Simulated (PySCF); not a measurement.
# H2SO2 (SMILES O=[SH2]=O) at 4 levels

We compute a comparison of 4 runs (B2PLYP/STO-3G, M06-2X/STO-3G, CCSDT(Q)/STO-3G, CCSDT/STO-3G) of H2SO2. Input form: a Python script.

Program for the calculation: PySCF 2.14.0.

6 further runs of the same task are left out: 2 that didn't finish, 4 set aside as unsound or not needed.

## (1) The system as given

H2SO2: 5 atoms, total charge 0, spin state singlet. As SMILES, `O=[SH2]=O`. Geometry: relaxed at GFN2-xTB.

Bond lengths: O1–S2 1.425 Å, S2–O3 1.425 Å, S2–H4 1.399 Å, S2–H5 1.399 Å. Angles: O1–S2–O3 121.4°, O1–S2–H4 107.9°, O1–S2–H5 107.9°, O3–S2–H4 107.9°, O3–S2–H5 107.9°, H4–S2–H5 102.1°.

## (2) A single-point energy at B2PLYP/STO-3G (run 1)

The input, calc.py:

```python
from pyscf import gto, dft, mp

mol = gto.M(
    atom='''
O       -0.986390       0.275820       1.043450
S        0.013430      -0.014140       0.070290
O        1.269430      -0.576280       0.440760
H       -0.558620      -0.842170      -0.901330
H        0.262150       1.156770      -0.653170
''',
    basis='sto-3g',
    verbose=4,
    charge=0,
    max_memory=1860,
)

mf = dft.RKS(mol)
mf.xc = '0.53*HF + 0.47*B88, 0.73*LYP'
mf.grids.level = 5
mf.conv_tol = 1e-10
mf.kernel()
if not mf.converged:
    mf = mf.newton().run(mf.mo_coeff, mf.mo_occ)

pt = mp.MP2(mf, frozen=7).run()
e_tot = mf.e_tot + 0.27 * pt.e_corr
print('PT2 part  %.8f' % (0.27 * pt.e_corr))
print('E = %.10f Eh' % e_tot)
```

The run is started by

```bash
$ OMP_NUM_THREADS=1 python calc.py
```

The program printed:

```text
PySCF version 2.14.0

[INPUT] num. atoms = 5
[INPUT] num. electrons = 34
[INPUT] charge = 0
[INPUT] spin (= nelec alpha-beta = 2S) = 0
[INPUT] symmetry False subgroup None
[INPUT] Mole.unit = angstrom
[INPUT] Symbol           X                Y                Z      unit          X                Y                Z       unit  Magmom
[INPUT]  1 O     -0.986390000000   0.275820000000   1.043450000000 AA   -1.864006952010   0.521224259678   1.971834724677 Bohr   0.0
[INPUT]  2 S      0.013430000000  -0.014140000000   0.070290000000 AA    0.025379021853  -0.026720727401   0.132828849296 Bohr   0.0
[INPUT]  3 O      1.269430000000  -0.576280000000   0.440760000000 AA    2.398875034307  -1.089011371064   0.832915686663 Bohr   0.0
[INPUT]  4 H     -0.558620000000  -0.842170000000  -0.901330000000 AA   -1.055638807705  -1.591470650325  -1.703266847854 Bohr   0.0
[INPUT]  5 H      0.262150000000   1.156770000000  -0.653170000000 AA    0.495391703555   2.185978489113  -1.234312412782 Bohr   0.0

nuclear repulsion = 128.453435782629
number of shells = 13
number of NR pGTOs = 63
number of NR cGTOs = 21
basis = sto-3g
ecp = {}

******** <class 'pyscf.dft.rks.RKS'> ********
method = RKS
initial guess = minao
damping factor = 0
level_shift factor = 0
DIIS = <class 'pyscf.scf.diis.CDIIS'>
diis_start_cycle = 1
diis_space = 8
diis_damp = 0
SCF conv_tol = 1e-10
SCF conv_tol_grad = None
SCF max_cycles = 50
direct_scf = True
direct_scf_tol = 1e-13
XC library pyscf.dft.libxc version 7.0.0
    S. Lehtola, C. Steigemann, M. J.T. Oliveira, and M. A.L. Marques.,  SoftwareX 7, 1–5 (2018)
XC functionals = 0.53*HF + 0.47*B88, 0.73*LYP
    A. D. Becke.,  Phys. Rev. A 38, 3098 (1988)
    C. Lee, W. Yang, and R. G. Parr.,  Phys. Rev. B 37, 785 (1988)
    B. Miehlich, A. Savin, H. Stoll, and H. Preuss.,  Chem. Phys. Lett. 157, 200 (1989)
radial grids:
    Treutler-Ahlrichs [JCP 102, 346 (1995); DOI:10.1063/1.469408] (M4) radial grids

becke partition: Becke, JCP 88, 2547 (1988); DOI:10.1063/1.454033
pruning grids: <function nwchem_prune>
grids dens level: 5
symmetrized grids: False
atomic radii adjust function: <function treutler_atomic_radii_adjust>
small_rho_cutoff = 0
Set gradient conv threshold to 1e-05
Initial guess from minao.
tot grids = 176088
init E= -543.639282654575
  HOMO = -0.319439253743482  LUMO = 0.181279252543498  gap/eV = 13.62524
cycle= 1 E= -542.154839911183  delta_E= 1.48  |g|= 0.888  |ddm|= 3.21
  HOMO = -0.00943954620852139  LUMO = 0.150695458451973  gap/eV = 4.35750
cycle= 2 E= -541.95684694459  delta_E= 0.198  |g|= 1.24  |ddm|= 3.98
  HOMO = -0.208582377328403  LUMO = 0.225436192162732  gap/eV = 11.81025
cycle= 3 E= -542.486380976503  delta_E= -0.53  |g|= 0.0747  |ddm|= 2.44
  HOMO = -0.187866179700161  LUMO = 0.232541270997578  gap/eV = 11.43987
cycle= 4 E= -542.48908276671  delta_E= -0.0027  |g|= 0.0148  |ddm|= 0.179
  HOMO = -0.197671313429853  LUMO = 0.234027862578293  gap/eV = 11.74713
cycle= 5 E= -542.489270438878  delta_E= -0.000188  |g|= 0.00387  |ddm|= 0.0565
  HOMO = -0.196393109711076  LUMO = 0.233514070402618  gap/eV = 11.69837
cycle= 6 E= -542.48928122173  delta_E= -1.08e-05  |g|= 0.000173  |ddm|= 0.0155
  HOMO = -0.196436702640192  LUMO = 0.233517618884781  gap/eV = 11.69965
cycle= 7 E= -542.489281248138  delta_E= -2.64e-08  |g|= 5.97e-05  |ddm|= 0.000715
  HOMO = -0.196453507989368  LUMO = 0.233521785907376  gap/eV = 11.70022
cycle= 8 E= -542.489281249326  delta_E= -1.19e-09  |g|= 4.05e-05  |ddm|= 0.000167
  HOMO = -0.196458713719915  LUMO = 0.233523099739111  gap/eV = 11.70040
cycle= 9 E= -542.489281249963  delta_E= -6.37e-10  |g|= 2.76e-06  |ddm|= 7.92e-05
  HOMO = -0.196457829462799  LUMO = 0.233522846740452  gap/eV = 11.70037
cycle= 10 E= -542.489281249974  delta_E= -1.03e-11  |g|= 3.78e-07  |ddm|= 1.59e-05
  HOMO = -0.196457776350309  LUMO = 0.233522803545318  gap/eV = 11.70037
Extra cycle  E= -542.489281249974  delta_E= -4.55e-13  |g|= 1.42e-07  |ddm|= 1.66e-06
converged SCF energy = -542.489281249974

******** <class 'pyscf.mp.mp2.RMP2'> ********
nocc = 10, nmo = 14
frozen orbitals 7
E(RMP2) = -542.687461503536  E_corr = -0.198180253561474
E(SCS-RMP2) = -542.687878236799  E_corr = -0.198596986824322
E_corr(same-spin) = -0.0452530585955155
E_corr(oppo-spin) = -0.152927194965958
PT2 part  -0.05350867
E = -542.5427899184 Eh
```

Wall time 4.5 s (1 thread of Intel Xeon Platinum 8259CL at 2.50GHz (Skylake/Cascade Lake), shared host); peak memory 0.21 GiB.

## (3) The energy at M06-2X/STO-3G (run 2)

The input, job.py:

```python
# O=[SH2]=O
from pyscf import gto, dft

molecule = gto.M(
    atom='''
O     -1.864007     0.521224     1.971835
S      0.025379    -0.026721     0.132829
O      2.398875    -1.089011     0.832916
H     -1.055639    -1.591471    -1.703267
H      0.495392     2.185978    -1.234312
''',
    basis='sto-3g',
    charge=0,
    max_memory=1860,
    unit='bohr',
    spin=0,
    verbose=3,
)

ks = dft.RKS(molecule, xc='m06-2x')
ks.grids.level = 5
ks.conv_tol = 1e-10
ks.kernel()
if not ks.converged:
    ks = ks.newton().run(ks.mo_coeff, ks.mo_occ)

energy = ks.e_tot
print('E = %.10f Eh' % energy)
```

The run is started by

```bash
$ OMP_NUM_THREADS=1 python job.py
```

The program printed:

```text
converged SCF energy = -542.911666920758
E = -542.9116669208 Eh
```

Wall time 6 s (1 thread of Intel Xeon Platinum 8259CL at 2.50GHz (Skylake/Cascade Lake), shared host); peak memory 0.21 GiB.

## (4) The energy at CCSDT(Q)/STO-3G (run 3)

The input, input.py:

```python
from pyscf import gto, scf, cc

mol = gto.M(
    atom='''
O     -0.986390     0.275820     1.043450
S      0.013430    -0.014140     0.070290
O      1.269430    -0.576280     0.440760
H     -0.558620    -0.842170    -0.901330
H      0.262150     1.156770    -0.653170
''',
    verbose=3,
    basis='sto-3g',
    max_memory=1860,
)

calc0 = scf.RHF(mol)
calc0.conv_tol = 1e-10
calc0.kernel()
if not calc0.converged:
    calc0 = calc0.newton().run(calc0.mo_coeff, calc0.mo_occ)

mycc = cc.CCSDT(calc0, frozen=7)
mycc.kernel()
e_bracket, e_q = mycc.ccsdt_q()
e_final = mycc.e_tot + e_q
print('E(%s) = %.9f' % ('CCSDT(Q)', e_final))
```

The run is started by

```bash
$ OMP_NUM_THREADS=1 python input.py
```

The program printed:

```text
converged SCF energy = -541.558977004909
_make_eris_incore_RCCSDT

WARN: A large `blksize` is being used, which may cause large memory consumption
      for storing contraction intermediates. If memory is sufficient, consider using
      `pyscf.cc.rccsdt_highm.RCCSDT` instead.

RCCSDT converged
E(RCCSDT) = -541.7247319298859   E_corr = -0.165754924976756
E_corr(same-spin) = -0.0321299991452051
E_corr(oppo-spin) = -0.133624925831551
_make_eris_incore_RCCSDT
E(CCSDT(Q)) = -541.725154638
```

It took 6 s on 1 thread of Intel Xeon Platinum 8259CL at 2.50GHz (Skylake/Cascade Lake), shared host; peak memory 0.11 GiB.

## (5) A single-point energy at CCSDT/STO-3G (run 4)

The input, run.py:

```python
from pyscf import gto, scf, cc

mol = gto.M(
    atom='''
O   -0.986390   0.275820   1.043450
S    0.013430  -0.014140   0.070290
O    1.269430  -0.576280   0.440760
H   -0.558620  -0.842170  -0.901330
H    0.262150   1.156770  -0.653170
''',
    verbose=4,
    spin=0,
    max_memory=1860,
    basis='sto-3g',
    charge=0,
)

mf = scf.RHF(mol)
mf.conv_tol = 1e-10
mf.kernel()
if not mf.converged:
    mf = mf.newton().run(mf.mo_coeff, mf.mo_occ)

mycc = cc.CCSDT(mf, frozen=7)
mycc.kernel()
e_tot = mycc.e_tot
print(f'total energy: {e_tot:.8f} hartree')
```

The run is started by

```bash
$ OMP_NUM_THREADS=1 python run.py
```

The program printed:

```text
PySCF version 2.14.0

[INPUT] num. atoms = 5
[INPUT] num. electrons = 34
[INPUT] charge = 0
[INPUT] spin (= nelec alpha-beta = 2S) = 0
[INPUT] symmetry False subgroup None
[INPUT] Mole.unit = angstrom
[INPUT] Symbol           X                Y                Z      unit          X                Y                Z       unit  Magmom
[INPUT]  1 O     -0.986390000000   0.275820000000   1.043450000000 AA   -1.864006952010   0.521224259678   1.971834724677 Bohr   0.0
[INPUT]  2 S      0.013430000000  -0.014140000000   0.070290000000 AA    0.025379021853  -0.026720727401   0.132828849296 Bohr   0.0
[INPUT]  3 O      1.269430000000  -0.576280000000   0.440760000000 AA    2.398875034307  -1.089011371064   0.832915686663 Bohr   0.0
[INPUT]  4 H     -0.558620000000  -0.842170000000  -0.901330000000 AA   -1.055638807705  -1.591470650325  -1.703266847854 Bohr   0.0
[INPUT]  5 H      0.262150000000   1.156770000000  -0.653170000000 AA    0.495391703555   2.185978489113  -1.234312412782 Bohr   0.0

[... 46 lines left out ...]
converged SCF energy = -541.558977004909
[... 16 lines left out ...]
WARN: A large `blksize` is being used, which may cause large memory consumption
[... 12 lines left out ...]
Init t2, MP2 energy = -541.681695841709  E_corr(MP2) -0.122718836800
[... 18 lines left out ...]
RCCSDT converged
[... 3 lines left out ...]
total energy: -541.72473193 hartree
```

Run time: 2.4 s. Hardware: 1 thread of Intel Xeon Platinum 8259CL at 2.50GHz (Skylake/Cascade Lake), shared host; peak memory 0.1 GiB.

## (6) Overview of the runs

| run | level | frozen core orbitals | integration grid | energy (Eh) | dipole moment (D) of the reference | HOMO energy (eV) | LUMO energy (eV) | wall time |
| --- | --- | --- | --- | --- | --- | --- | --- | --- |
| 1 | B2PLYP/STO-3G | 7 | 5 | -542.542790 | 2.93 | -5.35 | 6.35 | 4.5 s |
| 2 | M06-2X/STO-3G | – | 5 | -542.911667 | 2.74 | -5.42 | 5.78 | 6 s |
| 3 | CCSDT(Q)/STO-3G | 7 | – | -541.725155 | 3.51 | -8.09 | 9.22 | 6 s |
| 4 | CCSDT/STO-3G | 7 | – | -541.724732 | 3.51 | -8.09 | 9.22 | 2.4 s |

## (7) What came out

```
                                          quantity          value
                               run 4: total energy  -541.72473 Eh
       run 4: dipole moment (Hartree–Fock density)         3.51 D
        run 4: HOMO energy (Hartree–Fock orbitals)       -8.09 eV
        run 4: LUMO energy (Hartree–Fock orbitals)        9.22 eV
      run 4: HOMO–LUMO gap (Hartree–Fock orbitals)       17.31 eV
run 4: correlation energy (7 core orbitals frozen)     -165.8 mEh
                              run 4: T1 diagnostic          0.028
```

What this shows: Totals of different functionals can't be ranked against each other. In runs 1, 2, 3, 4 the basis is minimal, so the values are rough. All runs together took 19 s, the longest 6 s.
